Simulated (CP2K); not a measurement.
**AM1 run of SiH3Cl (SMILES [SiH3]Cl)**

What is the energy change on altering one bond length of SiH3Cl at AM1? 

Program for the calculation: CP2K 2026.2.

11 further runs of the same task are left out: 7 that didn't finish, 4 set aside as unsound or not needed.

**Measured values to compare with.**

NIST CCCBDB quotes, for the gas: dipole moment 1.31 D.

How close the calculation comes is told below.

**1. The structure to begin with**

The species is SiH3Cl (5 atoms), meant as a singlet with charge 0. As SMILES, `[SiH3]Cl`. The shape is that of a PBE0-D4/def2-TZVP optimisation.

Bond lengths: Si1–Cl2 2.054 Å, Si1–H3 1.481 Å, Si1–H4 1.481 Å, Si1–H5 1.481 Å. Angles: Cl2–Si1–H3 108.5°, Cl2–Si1–H4 108.5°, Cl2–Si1–H5 108.5°, H3–Si1–H4 110.4°, H3–Si1–H5 110.4°, H4–Si1–H5 110.4°.

**2. A single-point energy at AM1**

Input file qs.inp:

```
&GLOBAL
    PROJECT qs
    RUN_TYPE ENERGY
    PRINT_LEVEL MEDIUM
&END GLOBAL
&FORCE_EVAL
    METHOD QS
    &DFT
        &QS
            METHOD AM1
            EPS_DEFAULT 1.0E-10
            &SE
                &COULOMB
                    CUTOFF [angstrom] 50
                    RC_RANGE [angstrom] 0
                &END COULOMB
                &EXCHANGE
                    CUTOFF [angstrom] 50
                    RC_RANGE [angstrom] 0
                &END EXCHANGE
            &END SE
        &END QS
        &POISSON
            PERIODIC NONE
            POISSON_SOLVER ANALYTIC
        &END POISSON
        &SCF
            SCF_GUESS ATOMIC
            EPS_SCF 1.0E-07
            MAX_SCF 150
            &DIAGONALIZATION
                ALGORITHM STANDARD
            &END DIAGONALIZATION
            &MIXING
                METHOD DIRECT_P_MIXING
                ALPHA 0.4
            &END MIXING
        &END SCF
        # extra output
        &PRINT
            &MOMENTS
                PERIODIC F
                REFERENCE COM
                MAX_MOMENT 1
            &END MOMENTS
            &MO ON
                ENERGIES T
                OCCUPATION_NUMBERS T
                NDIGITS 6
                &EACH
                    QS_SCF 0
                &END EACH
                ADD_LAST NUMERIC
            &END MO
            &HIRSHFELD OFF
            &END HIRSHFELD
        &END PRINT
    &END DFT
    # structure
    &SUBSYS
        &CELL
            ABC 12.8 12.1 12.4
            PERIODIC NONE
        &END CELL
        &COORD
            SCALED T
            Si   0.45658594   0.46394628   0.50701613
            Cl   0.60895312   0.41997107   0.53611290
            H    0.39104688   0.42205372   0.59653226
            H    0.42356250   0.41400413   0.40346774
            H    0.45042969   0.58599587   0.50106452
        &END COORD
    &END SUBSYS
&END FORCE_EVAL
```

Started as:

```bash
$ OMP_NUM_THREADS=1 cp2k.psmp -i qs.inp -o qs.out
```

The program printed, shortened:

```text
CP2K| version string:                                       CP2K version 2026.2
[...]
 GLOBAL| Method name                                                        CP2K
[...]
 GLOBAL| Run type                                                         ENERGY
[...]
                             - Atoms:                                          5
[...]
                             - Spherical basis functions:                     11
[...]
 Number of electrons:                                                         14
[...]
     1 P_Mix/Diag. 0.40E+00    0.0     0.83727013       -16.5116316769 -1.65E+01
[...]
    17 DIIS/Diag.  0.33E-07    0.0     0.00000007       -18.3652570377 -1.17E-12
  *** SCF run converged in    17 steps ***
  Core-core repulsion energy [eV]:                            380.21616247262796
  Core Hamiltonian energy [eV]:                              -790.71229778057091
  Two-electron integral energy [eV]:                         -178.49584713959507
  Electronic energy [eV]:                                    -879.96022135036856
  Total energy [eV]:                                         -499.74405887774049
  Atomic reference energy [eV]:                               498.12488330862499
  Heat of formation [kcal/mol]:                               -37.33907861819964
[...]
 SE_DIPOLE| Moment [Debye]          1.59499096      -0.43523546       0.29514672
 SE_DIPOLE| Derivative [a.u.]       0.00000000       0.00000000       0.00000000
 ENERGY| Total FORCE_EVAL ( QS ) energy [hartree]            -18.365257037720720
[...]
```

Run time: 0.2 s. Hardware: 1 thread of Arm Neoverse V2, shared host.

**3. The distorted shape, same level**

Input file calc.inp:

```
&FORCE_EVAL
   METHOD Quickstep
   &DFT
      &QS
         METHOD AM1
         EPS_DEFAULT 1.0E-10
         &SE
            &COULOMB
               CUTOFF [angstrom] 50
               RC_RANGE [angstrom] 0
            &END COULOMB
            &EXCHANGE
               CUTOFF [angstrom] 50
               RC_RANGE [angstrom] 0
            &END EXCHANGE
         &END SE
      &END QS
      &POISSON
         PERIODIC NONE
         POISSON_SOLVER ANALYTIC
      &END POISSON
      # SCF settings
      &SCF
         SCF_GUESS ATOMIC
         EPS_SCF 1.0E-07
         MAX_SCF 150
         &DIAGONALIZATION
            ALGORITHM STANDARD
         &END DIAGONALIZATION
         &MIXING
            METHOD DIRECT_P_MIXING
            ALPHA 0.4
         &END MIXING
      &END SCF
      &PRINT
         &MOMENTS
            PERIODIC F
            REFERENCE COM
            MAX_MOMENT 1
         &END MOMENTS
         &MO ON
            ENERGIES T
            OCCUPATION_NUMBERS T
            NDIGITS 6
            &EACH
               QS_SCF 0
            &END EACH
            ADD_LAST NUMERIC
         &END MO
         &HIRSHFELD OFF
         &END HIRSHFELD
      &END PRINT
   &END DFT
   &SUBSYS
      &CELL
         ABC 12.8 13.9 12.4
         PERIODIC NONE
      &END CELL
      &COORD
         SCALED T
         Si   0.45658594   0.40486942   0.50701613
         Cl   0.60895312   0.36658885   0.53611290
         H    0.39104688   0.36840180   0.59653226
         H    0.42356250   0.36139460   0.40346774
         H    0.44304234   0.63860540   0.49392274
      &END COORD
   &END SUBSYS
&END FORCE_EVAL
&GLOBAL
   PROJECT calc
   RUN_TYPE ENERGY
   PRINT_LEVEL MEDIUM
&END GLOBAL
```

Started as:

```bash
$ OMP_NUM_THREADS=1 cp2k.psmp -i calc.inp > calc.out 2>&1
```

The program printed, shortened:

```text
CP2K| version string:                                       CP2K version 2026.2
[...]
 GLOBAL| Method name                                                        CP2K
[...]
 GLOBAL| Run type                                                         ENERGY
[...]
 GENERATE| WARNING:: No connections detected for Hydrogen - Atom Nr:         5 !
 GENERATE|  Preliminary Number of Bonds generated:                             0
 GENERATE|  Achieved consistency in connectivity generation.
[...]
                             - Atoms:                                          5
[...]
                             - Spherical basis functions:                     11
[...]
 Number of electrons:                                                         14
[...]
     1 P_Mix/Diag. 0.40E+00    0.0     0.89764621       -16.5750859991 -1.66E+01
[...]
    23 DIIS/Diag.  0.74E-07    0.0     0.00000005       -18.1783914391 -2.49E-14
  *** SCF run converged in    23 steps ***
  Core-core repulsion energy [eV]:                            351.38371697954051
  Core Hamiltonian energy [eV]:                              -789.34271618646687
  Two-electron integral energy [eV]:                         -113.40037627174767
  Electronic energy [eV]:                                    -846.04290432234075
  Total energy [eV]:                                         -494.65918734280018
  Atomic reference energy [eV]:                               498.12488330862499
  Heat of formation [kcal/mol]:                                79.92085392283607
[...]
 SE_DIPOLE| Moment [Debye]          1.40234333      -1.08627374       0.28814378
 SE_DIPOLE| Derivative [a.u.]       0.00000000       0.00000000       0.00000000
 ENERGY| Total FORCE_EVAL ( QS ) energy [hartree]            -18.178391439052714
[...]
```

Run time: 0.2 s. Hardware: 1 thread of Arm Neoverse V2, shared host.

**4. Results**

At AM1:

```
                                                          quantity           value
                                         first shape: total energy    -18.36526 Eh
                                        first shape: dipole moment          1.68 D
                                          first shape: HOMO energy       -11.52 eV
                                    first shape: heat of formation  -37.3 kcal/mol
                                     distorted shape: total energy    -18.17839 Eh
                                    distorted shape: dipole moment          1.80 D
                                      distorted shape: HOMO energy        -8.07 eV
                                distorted shape: heat of formation   79.9 kcal/mol
energy change with the Si1–H5 bond stretched from 1.481 to 3.258 Å        5.085 eV
```

In words: One bond (distorted shape) is far stretched, which a spin-restricted single reference describes badly. With the Si1–H5 bond stretched from 1.481 to 3.258 Å the energy rises by 5.08 eV (491 kJ/mol). The first shape isn't relaxed at this level, so the change isn't measured from a minimum. A restricted reference can't describe the breaking bond well at this length. Experiment gives 1.31 D for the dipole moment (NIST CCCBDB), so the computed value is 0.37 D (28 %) too high.
